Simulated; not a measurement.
# Computed properties of HgTe

HgTe:
```
HgTe
1.0
    0.00000     3.28369     3.28369
    3.28369     0.00000     3.28369
    3.28369     3.28369     0.00000
Te Hg
1 1
Cartesian
  1.64184   1.64184   1.64184
  0.00000   0.00000   0.00000
```

Space group F-43m (No. 216), zinc blende; conventional cell a = 6.5674 Å, b = 6.5674 Å, c = 6.5674 Å, α = 90.00°, β = 90.00°, γ = 90.00°.

Method: HSE06 (plane waves, PAW). Geometry: relaxed at this level of theory. Other levels are named where they apply.

Cell and energy:

- Volume per atom = 35.41 Å³
- Density = 7.70 g/cm³

Electronic structure:

- Electronic character = no gap, with almost no states at the Fermi level (zero-gap or semimetallic)

Mechanics:

- Bulk modulus (Birch–Murnaghan fit) = 402 kbar
- Pressure derivative B′ = 4.8

Charges:

- Bader charges = Te -0.21, Hg +0.21 e

Measured values beside these (the calculation is for a static lattice, so differences also hold thermal and zero-point effects unless the basis says static lattice):

```tsv
quantity	measured	HSE06	basis and source
a (Å)	6.460	6.567	room temperature; as given in R. J. Cava, Huiwen Ji, M. K. Fuccillo et al., Journal of Materials Chemistry C (2013), arXiv:1302.1059
B₀ (GPa)	42.3	40.2	temperature not stated; as given in Cormac Toher, Corey Oses, Jose J. Plata et al., Physical Review Materials (2017), arXiv:1611.05714
```

Symmetry was held in the HSE06 relaxation. The hybrid run found no gap, on a coarse k-mesh. Scalar-relativistic: spin–orbit coupling is off unless named, which matters more the heavier the elements.

Potentials: the later of the program's two PAW sets.
